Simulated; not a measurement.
In plane-wave PAW PBEsol, Sb$_{2}$Pt in the cubic phase (Pa-3; Sb on 8c, Pt on 4a) relaxes to a = 6.462 Å. Sb has 4 nearest neighbours from 2.68 Å (tetrahedral); Pt has 6 nearest neighbours from 2.68 Å (octahedral). Against the elements it lies at -0.50 eV/atom, with no fitted shifts.

Electronic character: metallic (no gap). Gap from PBEsol with spin–orbit coupling: none (metallic).

The bulk modulus is 120 GPa. The relaxed-ion elastic constants in GPa are C11 = 234, C12 = 63.5, C44 = 48.6. The elastic constants imply a Debye temperature near 280 K.

Measured, for comparison: gap (eV) 0.11 [0 K or low temperature; as given in Y. Saeed, N. Singh, D. Parker et al., Journal of Applied Physics (2013), arXiv:1402.4256] against 0.00 (0.00 with spin–orbit coupling); a (Å) 6.440 [temperature not stated; as given in Y. Saeed, N. Singh, D. Parker et al., Journal of Applied Physics (2013), arXiv:1402.4256] against 6.462. The calculation is for a static lattice.

The cell was relaxed with PBEsol under the symmetry of its start. No spin polarisation was allowed. As this level gives no gap, shear constants depend on the k-mesh and smearing (Fermi–Dirac, 0.1 eV here). The references are the lowest solids computed at this level, not always the standard phases. Scalar-relativistic: spin–orbit coupling is off unless named, which matters more the heavier the elements.

Potentials: the later of the program's two PAW sets.
